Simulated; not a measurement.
Data sheet: Zn (DFT)

Zn:
```yaml
crystal:
  lattice:
    - [2.54945, 0.00000, 0.00000]
    - [-1.27472, 2.20789, 0.00000]
    - [0.00000, 0.00000, 4.86229]
  atoms:
    - { symbol: Zn, position: [0.33333, 0.66667, 0.25000] }
    - { symbol: Zn, position: [0.66667, 0.33333, 0.75000] }
```

Space group P6_3/mmc (No. 194), hcp (Mg type); conventional cell a = 2.5494 Å, b = 2.5494 Å, c = 4.8623 Å, α = 90.00°, β = 90.00°, γ = 120.00°.

Method: LDA (plane waves, PAW). Structure relaxed to zero pressure with the same functional. Other levels are named where they apply.

Cell and energy:

* **Volume per atom**: 13.68 Å³
* **Density**: 7.93 g/cm³

Electronic structure:

- Electronic character: metallic (no gap)
- Density of states at the Fermi level: 0.19 states/eV per atom (mean over ±0.08 eV)

Mechanics:

Elastic constants (relaxed ions, GPa): C11 = 238, C12 = 65.8, C13 = 63.4, C33 = 82.5, C44 = 37.3
Mechanical stability: stable (all eigenvalues of C positive)
Hill bulk and shear moduli: 92.0 and 50.3 GPa
Young's modulus: 128 GPa
Poisson's ratio: 0.27
Debye temperature from the elastic constants: 349 K

Phonons:

* **Highest zone-centre frequency**: 144 cm^-1
* **Zone-centre stability**: no imaginary mode at Γ

Measured values beside these (the calculation is for a static lattice, so differences also hold thermal and zero-point effects unless the basis says static lattice):

| quantity | measured | LDA | basis and source |
|---|---|---|---|
| V (Å³/atom) | 14.86 | 13.68 | static lattice; 0 K; as given in K. Lejaeghere, V. Van Speybroeck, G. Van Oost et al., Critical reviews in solid state and materials sciences (2013), arXiv:1204.2733 |
| C11 (GPa) | 177 | 238 | 0 K or low temperature; 0 K; extrapolated to 0 K; zero-point effects included; as given in Musanna Galib, Okan K. Orhan, Mauricio Ponga, The Journal of Physical Chemistry C (2023), arXiv:2209.08184 |
| C12 (GPa) | 34.8 | 65.8 | 0 K or low temperature; 0 K; extrapolated to 0 K; zero-point effects included; as given in Musanna Galib, Okan K. Orhan, Mauricio Ponga, The Journal of Physical Chemistry C (2023), arXiv:2209.08184 |
| C13 (GPa) | 52.8 | 63.4 | 0 K or low temperature; 0 K; extrapolated to 0 K; zero-point effects included; as given in Musanna Galib, Okan K. Orhan, Mauricio Ponga, The Journal of Physical Chemistry C (2023), arXiv:2209.08184 |
| C33 (GPa) | 68.5 | 82.5 | 0 K or low temperature; 0 K; extrapolated to 0 K; zero-point effects included; as given in Musanna Galib, Okan K. Orhan, Mauricio Ponga, The Journal of Physical Chemistry C (2023), arXiv:2209.08184 |
| C44 (GPa) | 45.9 | 37.3 | 0 K or low temperature; 0 K; extrapolated to 0 K; zero-point effects included; as given in Musanna Galib, Okan K. Orhan, Mauricio Ponga, The Journal of Physical Chemistry C (2023), arXiv:2209.08184 |

The cell was relaxed with LDA under the symmetry of its start. As this level gives no gap, shear constants depend on the k-mesh and smearing (Fermi–Dirac, 0.1 eV here). As this level gives no gap, phonon frequencies hold no LO–TO term and depend on the k-mesh and smearing (Fermi–Dirac, 0.1 eV here). Axis ratios of metals converge slowly with the k-mesh, so a and c are less sure than the volume. On the denser mesh and wider smearing of the elastic run this cell carries a stress of 0.7 GPa.

Potentials: the earlier of the program's two PAW sets. The files were generated under PBE; for other functionals the program regenerates the frozen cores, and for LDA and PBEsol the local potential too.
